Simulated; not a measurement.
# SiNH (triplet): wB97M-V, B2PLYP over vertical spin and charge gaps, def2-QZVPP

How well do these functionals follow the top wave-function level for SiNH (triplet) over vertical spin and charge gaps?

Program: an electronic-structure code, Gaussian basis. Level of theory: def2-QZVPP, all electrons in the functionals, frozen cores in the correlation of double hybrids and RPA. These are calculated values, not measurements.

Plan: wB97M-V, B2PLYP, at charge 0, triplet; charge 0, singlet; charge 0, quintet; charge 1, doublet; charge 1, quartet.

5 further runs of the same task are left out: 2 that didn't finish, 3 set aside as unsound or not needed. Runs told in other sessions of the task aren't counted.

### Step 1. What is computed

The geometry is a PBE0/def2-TZVP stationary point (not a proven minimum).

3 atoms, charge 0, spin multiplicity 3.

Atoms are counted from 1 here; the program's logs count them from 0.

Bond lengths: Si1–N2 1.651 Å, Si1–H3 1.520 Å. Angles: N2–Si1–H3 110.7°.

No dispersion term is added; wB97M-V holds VV10 nonlocal correlation.

The geometry shown and the zero of energy belong to the point charge 0, triplet. The yardstick, UCCSD(T), and other wave-function levels (R restricted, U unrestricted, valence and pair active spaces) come from earlier runs.

### Step 2. wB97M-V, charge 0, triplet

in.yaml reads:

```yaml
crystal:
  periodic: [false, false, false]
  atoms:
    - {symbol: Si, position_ang: [0.000000, -0.096456, 0.516159]}
    - {symbol: N, position_ang: [0.000000, 0.103488, -1.122923]}
    - {symbol: H, position_ang: [0.000000, 1.249554, 1.222147]}
basis:
  gaussian: {orbitals: "def2-QZVPP.json"}
magnetization: {spin_polarized: true, initial_magnetization: 2}
hamiltonian: {xc: {name: wB97M-V}}
output: {orbitals: {seedname: orbitals}}
```

Started as:

```bash
$ dft run in.yaml --threads 1 --pin off --events-out ev --progress --plain --max-ram 2393MiB
```

The program printed:

```text
Functional definition: wB97M-V
  name "wB97M-V"
  cite "Mardirossian & Head-Gordon, J. Chem. Phys. 144, 214110 (2016) doi:10.1063/1.4952647"
  cite "Becke, J. Chem. Phys. 107, 8554 (1997) doi:10.1063/1.475007"
  cite "Vydrov & Van Voorhis, J. Chem. Phys. 133, 244103 (2010) doi:10.1063/1.3521275"
  # Of w^i u^j: cxij and so on, Table III.
  parameter omega = 0.3/bohr
  parameter cx = 0.15
  parameter cx01 = 1.007
  parameter cx10 = 0.259
  parameter css00 = 0.443
  parameter css04 = -1.437
  parameter css10 = -4.535
  parameter css20 = -3.390
  parameter css43 = 4.278
  parameter cos00 = 1.000
  parameter cos10 = 1.358
  parameter cos20 = 2.924
  parameter cos21 = -8.812
  parameter cos60 = -1.390
  parameter cos61 = 9.142
  parameter b = 6.0
  parameter c = 0.01
  gx(w, u) = 1 - cx + cx01*u + cx10*w
  gss(w, u) = css00 + css04*u^4 + css10*w + css20*w^2 + css43*w^4*u^3
  gos(w, u) = cos00 + cos10*w + (cos20 + cos21*u)*w^2 + (cos60 + cos61*u)*w^6
  exchange = spin_sum(e_x_unif_sr(omega)*gx(b97_w, b97_u_x)) + cx*exact_x_sr(omega) + exact_x_lr(omega)
  correlation = spin_sum(e_c_pw_mod_same_spin*gss(b97_w, b97_u_same))
      + integral(e_c_pw_mod_opposite_spin*gos(b97_w_opposite, b97_u_opposite)) + vv10(b, c)
590 factors; their error is unknown
131 factors; integrals over basis functions are off by at most 3.1e-5 eV
mean field evaluation 1: about -9374.3263 eV, gradient 3.2e1 eV
mean field evaluation 2: about -9364.3466 eV, gradient 5.3e1 eV
mean field evaluation 4: about -9379.1468 eV, gradient 8.9e-1 eV
mean field evaluation 8: about -9379.1656 eV, gradient 1.4e-1 eV
mean field evaluation 16: about -9379.1703 eV, gradient 2.8e-3 eV
mean field evaluation 32: about -9379.0522 eV, gradient 3.5e0 eV
mean field -9379.17034500 eV, -344.6781527489 hartree, gradient 8.4e-6 eV, S^2 2.020409; 3 other end points of the search recorded, 0 dependent functions left out
reference -9379.17038689 eV, -344.6781542880 hartree; 12, 10 occupied and 145, 147 virtual orbitals, 590 factors
Total energy: -9379.17038689 eV, -344.6781542880 hartree
```

Wall time 23 s (1 thread of AMD EPYC 7B13, shared host); peak memory 0.43 GiB.

From the report: ⟨S²⟩ of the determinant 2.020 (pure triplet: 2.00).

### Step 3. wB97M-V, charge 0, singlet

Edit in.yaml of step 2 so:

```diff
@@ -8,3 +8,2 @@
   gaussian: {orbitals: "def2-QZVPP.json"}
-magnetization: {spin_polarized: true, initial_magnetization: 2}
 hamiltonian: {xc: {name: wB97M-V}}
```

The command is unchanged.

The program printed:

```text
Functional definition: wB97M-V
  name "wB97M-V"
  cite "Mardirossian & Head-Gordon, J. Chem. Phys. 144, 214110 (2016) doi:10.1063/1.4952647"
  cite "Becke, J. Chem. Phys. 107, 8554 (1997) doi:10.1063/1.475007"
  cite "Vydrov & Van Voorhis, J. Chem. Phys. 133, 244103 (2010) doi:10.1063/1.3521275"
  # Of w^i u^j: cxij and so on, Table III.
  parameter omega = 0.3/bohr
  parameter cx = 0.15
  parameter cx01 = 1.007
  parameter cx10 = 0.259
  parameter css00 = 0.443
  parameter css04 = -1.437
  parameter css10 = -4.535
  parameter css20 = -3.390
  parameter css43 = 4.278
  parameter cos00 = 1.000
  parameter cos10 = 1.358
  parameter cos20 = 2.924
  parameter cos21 = -8.812
  parameter cos60 = -1.390
  parameter cos61 = 9.142
  parameter b = 6.0
  parameter c = 0.01
  gx(w, u) = 1 - cx + cx01*u + cx10*w
  gss(w, u) = css00 + css04*u^4 + css10*w + css20*w^2 + css43*w^4*u^3
  gos(w, u) = cos00 + cos10*w + (cos20 + cos21*u)*w^2 + (cos60 + cos61*u)*w^6
  exchange = spin_sum(e_x_unif_sr(omega)*gx(b97_w, b97_u_x)) + cx*exact_x_sr(omega) + exact_x_lr(omega)
  correlation = spin_sum(e_c_pw_mod_same_spin*gss(b97_w, b97_u_same))
      + integral(e_c_pw_mod_opposite_spin*gos(b97_w_opposite, b97_u_opposite)) + vv10(b, c)
590 factors; their error is unknown
131 factors; integrals over basis functions are off by at most 3.1e-5 eV
mean field evaluation 1: about -9366.0678 eV, gradient 7.3e1 eV
mean field evaluation 2: about -9299.8132 eV, gradient 1.5e2 eV
mean field evaluation 4: about -9379.5590 eV, gradient 4.5e0 eV
mean field evaluation 8: about -9379.6954 eV, gradient 2.2e-1 eV
mean field evaluation 16: about -9379.7010 eV, gradient 1.3e-3 eV
mean field -9379.70096809 eV, -344.6976527875 hartree, gradient 6.5e-5 eV, S^2 0.000000; 0 other end points of the search recorded, 0 dependent functions left out
reference -9379.70101046 eV, -344.6976543447 hartree; 11, 11 occupied and 146, 146 virtual orbitals, 590 factors
Total energy: -9379.70101046 eV, -344.6976543447 hartree
```

Wall time 4.7 s (1 thread of AMD EPYC 7B13, shared host); peak memory 0.26 GiB.

From charge 0, triplet: -0.531 eV.

### Step 4. wB97M-V, charge 0, quintet

Edit in.yaml of step 3 so:

```diff
@@ -8,2 +8,3 @@
   gaussian: {orbitals: "def2-QZVPP.json"}
+magnetization: {spin_polarized: true, initial_magnetization: 4}
 hamiltonian: {xc: {name: wB97M-V}}
```

The command is unchanged.

The program printed:

```text
Functional definition: wB97M-V
  name "wB97M-V"
  cite "Mardirossian & Head-Gordon, J. Chem. Phys. 144, 214110 (2016) doi:10.1063/1.4952647"
  cite "Becke, J. Chem. Phys. 107, 8554 (1997) doi:10.1063/1.475007"
  cite "Vydrov & Van Voorhis, J. Chem. Phys. 133, 244103 (2010) doi:10.1063/1.3521275"
  # Of w^i u^j: cxij and so on, Table III.
  parameter omega = 0.3/bohr
  parameter cx = 0.15
  parameter cx01 = 1.007
  parameter cx10 = 0.259
  parameter css00 = 0.443
  parameter css04 = -1.437
  parameter css10 = -4.535
  parameter css20 = -3.390
  parameter css43 = 4.278
  parameter cos00 = 1.000
  parameter cos10 = 1.358
  parameter cos20 = 2.924
  parameter cos21 = -8.812
  parameter cos60 = -1.390
  parameter cos61 = 9.142
  parameter b = 6.0
  parameter c = 0.01
  gx(w, u) = 1 - cx + cx01*u + cx10*w
  gss(w, u) = css00 + css04*u^4 + css10*w + css20*w^2 + css43*w^4*u^3
  gos(w, u) = cos00 + cos10*w + (cos20 + cos21*u)*w^2 + (cos60 + cos61*u)*w^6
  exchange = spin_sum(e_x_unif_sr(omega)*gx(b97_w, b97_u_x)) + cx*exact_x_sr(omega) + exact_x_lr(omega)
  correlation = spin_sum(e_c_pw_mod_same_spin*gss(b97_w, b97_u_same))
      + integral(e_c_pw_mod_opposite_spin*gos(b97_w_opposite, b97_u_opposite)) + vv10(b, c)
590 factors; their error is unknown
131 factors; integrals over basis functions are off by at most 3.1e-5 eV
mean field evaluation 1: about -9375.6087 eV, gradient 1.3e1 eV
mean field evaluation 2: about -9376.0647 eV, gradient 8.8e0 eV
mean field evaluation 4: about -9376.4449 eV, gradient 6.0e-1 eV
mean field evaluation 8: about -9376.4703 eV, gradient 1.6e-1 eV
mean field evaluation 16: about -9376.4764 eV, gradient 2.0e-3 eV
mean field -9376.47636041 eV, -344.5791506412 hartree, gradient 1.0e-5 eV, S^2 6.005776; 3 other end points of the search recorded, 0 dependent functions left out
reference -9376.47640063 eV, -344.5791521191 hartree; 13, 9 occupied and 144, 148 virtual orbitals, 590 factors
Total energy: -9376.47640063 eV, -344.5791521191 hartree
```

Run time: 13 s. Hardware: 1 thread of AMD EPYC 7B13, shared host; peak memory 0.35 GiB.

From the report: ⟨S²⟩ of the determinant 6.006 (pure quintet: 6.00).

From charge 0, triplet: +2.694 eV.

### Step 5. wB97M-V, charge 1, doublet

Edit in.yaml of step 4 so:

```diff
@@ -8,3 +8,4 @@
   gaussian: {orbitals: "def2-QZVPP.json"}
-magnetization: {spin_polarized: true, initial_magnetization: 4}
+total_charge: 1
+magnetization: {spin_polarized: true, initial_magnetization: 1}
 hamiltonian: {xc: {name: wB97M-V}}
```

Same command.

The program printed:

```text
Functional definition: wB97M-V
  name "wB97M-V"
  cite "Mardirossian & Head-Gordon, J. Chem. Phys. 144, 214110 (2016) doi:10.1063/1.4952647"
  cite "Becke, J. Chem. Phys. 107, 8554 (1997) doi:10.1063/1.475007"
  cite "Vydrov & Van Voorhis, J. Chem. Phys. 133, 244103 (2010) doi:10.1063/1.3521275"
  # Of w^i u^j: cxij and so on, Table III.
  parameter omega = 0.3/bohr
  parameter cx = 0.15
  parameter cx01 = 1.007
  parameter cx10 = 0.259
  parameter css00 = 0.443
  parameter css04 = -1.437
  parameter css10 = -4.535
  parameter css20 = -3.390
  parameter css43 = 4.278
  parameter cos00 = 1.000
  parameter cos10 = 1.358
  parameter cos20 = 2.924
  parameter cos21 = -8.812
  parameter cos60 = -1.390
  parameter cos61 = 9.142
  parameter b = 6.0
  parameter c = 0.01
  gx(w, u) = 1 - cx + cx01*u + cx10*w
  gss(w, u) = css00 + css04*u^4 + css10*w + css20*w^2 + css43*w^4*u^3
  gos(w, u) = cos00 + cos10*w + (cos20 + cos21*u)*w^2 + (cos60 + cos61*u)*w^6
  exchange = spin_sum(e_x_unif_sr(omega)*gx(b97_w, b97_u_x)) + cx*exact_x_sr(omega) + exact_x_lr(omega)
  correlation = spin_sum(e_c_pw_mod_same_spin*gss(b97_w, b97_u_same))
      + integral(e_c_pw_mod_opposite_spin*gos(b97_w_opposite, b97_u_opposite)) + vv10(b, c)
590 factors; their error is unknown
131 factors; integrals over basis functions are off by at most 3.1e-5 eV
mean field evaluation 1: about -9346.1456 eV, gradient 7.0e1 eV
mean field evaluation 2: about -9239.6649 eV, gradient 1.2e2 eV
mean field evaluation 4: about -9369.2854 eV, gradient 6.0e0 eV
mean field evaluation 8: about -9369.6244 eV, gradient 3.0e-1 eV
mean field evaluation 16: about -9369.6343 eV, gradient 7.7e-2 eV
mean field evaluation 32: about -9369.8924 eV, gradient 3.9e-1 eV
mean field -9369.90077616 eV, -344.3375023770 hartree, gradient 5.4e-6 eV, S^2 1.224547; 4 other end points of the search recorded, 0 dependent functions left out
reference -9369.90081747 eV, -344.3375038953 hartree; 11, 10 occupied and 146, 147 virtual orbitals, 590 factors
Total energy: -9369.90081747 eV, -344.3375038953 hartree
```

It took 36 s on 1 thread of AMD EPYC 7B13, shared host; peak memory 0.46 GiB.

From the report: ⟨S²⟩ of the determinant 1.225 (pure doublet: 0.75).

From charge 0, triplet: +9.270 eV.

### Step 6. wB97M-V, charge 1, quartet

Edit in.yaml of step 5 so:

```diff
@@ -9,3 +9,3 @@
 total_charge: 1
-magnetization: {spin_polarized: true, initial_magnetization: 1}
+magnetization: {spin_polarized: true, initial_magnetization: 3}
 hamiltonian: {xc: {name: wB97M-V}}
```

The command is unchanged.

The program printed:

```text
Functional definition: wB97M-V
  name "wB97M-V"
  cite "Mardirossian & Head-Gordon, J. Chem. Phys. 144, 214110 (2016) doi:10.1063/1.4952647"
  cite "Becke, J. Chem. Phys. 107, 8554 (1997) doi:10.1063/1.475007"
  cite "Vydrov & Van Voorhis, J. Chem. Phys. 133, 244103 (2010) doi:10.1063/1.3521275"
  # Of w^i u^j: cxij and so on, Table III.
  parameter omega = 0.3/bohr
  parameter cx = 0.15
  parameter cx01 = 1.007
  parameter cx10 = 0.259
  parameter css00 = 0.443
  parameter css04 = -1.437
  parameter css10 = -4.535
  parameter css20 = -3.390
  parameter css43 = 4.278
  parameter cos00 = 1.000
  parameter cos10 = 1.358
  parameter cos20 = 2.924
  parameter cos21 = -8.812
  parameter cos60 = -1.390
  parameter cos61 = 9.142
  parameter b = 6.0
  parameter c = 0.01
  gx(w, u) = 1 - cx + cx01*u + cx10*w
  gss(w, u) = css00 + css04*u^4 + css10*w + css20*w^2 + css43*w^4*u^3
  gos(w, u) = cos00 + cos10*w + (cos20 + cos21*u)*w^2 + (cos60 + cos61*u)*w^6
  exchange = spin_sum(e_x_unif_sr(omega)*gx(b97_w, b97_u_x)) + cx*exact_x_sr(omega) + exact_x_lr(omega)
  correlation = spin_sum(e_c_pw_mod_same_spin*gss(b97_w, b97_u_same))
      + integral(e_c_pw_mod_opposite_spin*gos(b97_w_opposite, b97_u_opposite)) + vv10(b, c)
590 factors; their error is unknown
131 factors; integrals over basis functions are off by at most 3.1e-5 eV
mean field evaluation 1: about -9360.6884 eV, gradient 4.2e1 eV
mean field evaluation 2: about -9352.6615 eV, gradient 5.5e1 eV
mean field evaluation 4: about -9369.1115 eV, gradient 1.8e0 eV
mean field evaluation 8: about -9369.2664 eV, gradient 2.8e-1 eV
mean field evaluation 16: about -9369.2797 eV, gradient 4.1e-3 eV
mean field evaluation 32: about -9368.4357 eV, gradient 5.8e0 eV
mean field -9369.27973971 eV, -344.3146797086 hartree, gradient 3.8e-5 eV, S^2 3.757351; 3 other end points of the search recorded, 0 dependent functions left out
reference -9369.27978090 eV, -344.3146812222 hartree; 12, 9 occupied and 145, 148 virtual orbitals, 590 factors
Total energy: -9369.27978090 eV, -344.3146812222 hartree
```

Run time: 19 s. Hardware: 1 thread of AMD EPYC 7B13, shared host; peak memory 0.43 GiB.

From the report: ⟨S²⟩ of the determinant 3.757 (pure quartet: 3.75).

From charge 0, triplet: +9.891 eV.

(Continued in part 2 of 2.)
